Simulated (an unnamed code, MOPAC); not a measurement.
## Wurtzite CdS: properties by level of theory

Reference values: lattice constant a 4.136 Å (measured, temperature not stated, no zero-point or thermal correction; as tabulated in Biswas et al. (2022), arXiv:2106.08875); lattice parameter c 6.714 Å (measured, temperature not stated, no zero-point or thermal correction; as tabulated in Biswas et al. (2022), arXiv:2106.08875).

```tsv
level (code)	equilibrium lattice constant a (Å)	c axis length (Å)
PM7 semi-empirical Hartree-Fock (MOPAC)	4.189	6.794
LDA (unnamed code)	4.074	6.639
PBE (unnamed code)	4.196	6.830
PBEsol-D3(BJ) (unnamed code)	4.084	6.646
rVV10 (unnamed code)	4.198	6.850
r²SCAN+rVV10 (unnamed code)	4.144	6.736
```

Differences from the reference values (errors of the level alone only where the reference is corrected to a static lattice):

| level | lattice constant a (%) | lattice parameter c (%) |
|---|---|---|
| PM7 semi-empirical Hartree-Fock (MOPAC) | +1.28 | +1.19 |
| LDA | -1.50 | -1.12 |
| PBE | +1.45 | +1.73 |
| PBEsol-D3(BJ) | -1.26 | -1.01 |
| rVV10 | +1.50 | +2.03 |
| r²SCAN+rVV10 | +0.19 | +0.33 |

Nearest: lattice constant a, not ranked (reference at room or unstated temperature); lattice parameter c, not ranked (reference at room or unstated temperature).

Caveats: the method was fitted mainly to molecules (PM7 semi-empirical Hartree-Fock (MOPAC)); the run uses a supercell at the zone centre in place of a k mesh (PM7 semi-empirical Hartree-Fock (MOPAC)). The unnamed code's density-functional and Hartree–Fock values are scalar-relativistic unless marked +SOC, with PAW data made under PBE.

Differences are worked out from the printed values.

Computed values are for the static lattice.

The unnamed code is a quantum-chemistry and plane-wave program.
